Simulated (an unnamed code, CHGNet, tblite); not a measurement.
# How well does each level of theory give the elastic constant C44 of zinc-blende GaP?

Reference value: 70 GPa (measured, temperature not stated, not corrected to a static lattice; as tabulated in Råsander and Moram (2015), arXiv:1505.02379).

```json
[
 {"level (code)": "GFN1-xTB (tblite)", "value (GPa)": "46.2", "cell (Å³/atom)": "22.64", "difference (%)": "-34"},
 {"level (code)": "CHGNet 0.3.0", "value (GPa)": "23.4", "cell (Å³/atom)": "20.82", "difference (%)": "-67"},
 {"level (code)": "LDA (unnamed code)", "value (GPa)": "71.0", "cell (Å³/atom)": "19.59", "difference (%)": "+1.4"},
 {"level (code)": "PBE (unnamed code)", "value (GPa)": "64.5", "cell (Å³/atom)": "20.87", "difference (%)": "-7.9"},
 {"level (code)": "PBEsol (unnamed code)", "value (GPa)": "67.4", "cell (Å³/atom)": "20.11", "difference (%)": "-3.7"},
 {"level (code)": "r²SCAN (unnamed code)", "value (GPa)": "73.1", "cell (Å³/atom)": "20.25", "difference (%)": "+4.4"},
 {"level (code)": "B3LYP (VWN-RPA form) (unnamed code)", "value (GPa)": "69.7", "cell (Å³/atom)": "21.15", "difference (%)": "-0.4"},
 {"level (code)": "LC-ωPBE (unnamed code)", "value (GPa)": "84.4", "cell (Å³/atom)": "19.47", "difference (%)": "+21"},
 {"level (code)": "PBE0 (unnamed code)", "value (GPa)": "72.5", "cell (Å³/atom)": "20.35", "difference (%)": "+3.6"},
 {"level (code)": "r²SCAN0 (unnamed code)", "value (GPa)": "77.3", "cell (Å³/atom)": "20.05", "difference (%)": "+10.4"},
 {"level (code)": "r²SCANh (unnamed code)", "value (GPa)": "74.9", "cell (Å³/atom)": "20.17", "difference (%)": "+7.0"},
 {"level (code)": "Hartree–Fock (unnamed code)", "value (GPa)": "82.9", "cell (Å³/atom)": "21.35", "difference (%)": "+18.4"}
]
```

The reference's temperature isn't stated, so close values are not ranked against it. Off by more than 25 %, or 35 % on the side where a correction would as a rule narrow the miss (bounds picked here): CHGNet 0.3.0 (-67 %), GFN1-xTB (-34 %).

The measured value isn't corrected to a static lattice, so vibrations enter the comparison. A static lattice is as a rule stiffer than a warm one, by over a tenth in soft solids.  GFN1-xTB: the method was fitted mainly to molecules. GFN1-xTB: the run uses a supercell at the zone centre in place of a k mesh. Each level is taken at its own relaxed cell. Cutoffs and k meshes differ between the levels. The unnamed code's density-functional and Hartree–Fock values are scalar-relativistic unless marked +SOC, with PAW data made under PBE.

Machine-learned potentials (CHGNet 0.3.0) are trained on DFT data: a solid inside that data is no test of them.

Differences are worked out from the printed values.

The unnamed code is a quantum-chemistry and plane-wave program.
